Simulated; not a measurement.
System: chalcopyrite AgGaSe2. Method: rVV10 (PAW).

Settings: plane-wave cutoff 520 eV, 8×8×8 k mesh, Fermi–Dirac smearing 0.01 eV, no spin polarisation, scalar-relativistic PAW data made under PBE.

Cell (relaxed at this level):

```cif
data_Ag2Ga2Se4
_chemical_formula_sum 'Ga2 Ag2 Se4'
_space_group_name_H-M_alt 'P 1'
_space_group_IT_number 1
_cell_length_a 7.08039
_cell_length_b 7.08039
_cell_length_c 7.08039
_cell_angle_alpha 129.131
_cell_angle_beta 129.131
_cell_angle_gamma 74.800
loop_
_space_group_symop_operation_xyz
  'x, y, z'
loop_
_atom_site_label
_atom_site_type_symbol
_atom_site_fract_x
_atom_site_fract_y
_atom_site_fract_z
_atom_site_occupancy
Ga1 Ga 0.50000 0.50000 0.00000 1
Ga2 Ga 0.25000 0.75000 0.50000 1
Ag1 Ag 0.00000 0.00000 0.00000 1
Ag2 Ag 0.75000 0.25000 0.50000 1
Se1 Se 0.87500 0.84666 0.47166 1
Se2 Se 0.15334 0.62500 0.02834 1
Se3 Se 0.37500 0.40334 0.52834 1
Se4 Se 0.59666 0.12500 0.97166 1
```

Q: Estimate the bulk modulus, band gap and pressure derivative B′ of the bulk modulus that the calculation returns.

A: 
bulk modulus: 51.5 GPa
band gap: 0.01 eV (under three smearing widths, so not firm)
pressure derivative B′ of the bulk modulus: 4.7

Measured, for comparison: band gap 1.83 eV (temperature not stated, not corrected to a static lattice, direct or pseudo-direct at Γ; as tabulated in Ghosh et al. (2024), arXiv:2401.16805).

Note: the bulk modulus comes from volumes at which shape and atoms were relaxed.

Spin–orbit coupling is not included; it can close the smallest gap of 0.01 eV.

Computed values are for the static lattice.

Computing time: roughly 30 core-minutes.

The program is an electronic-structure code.
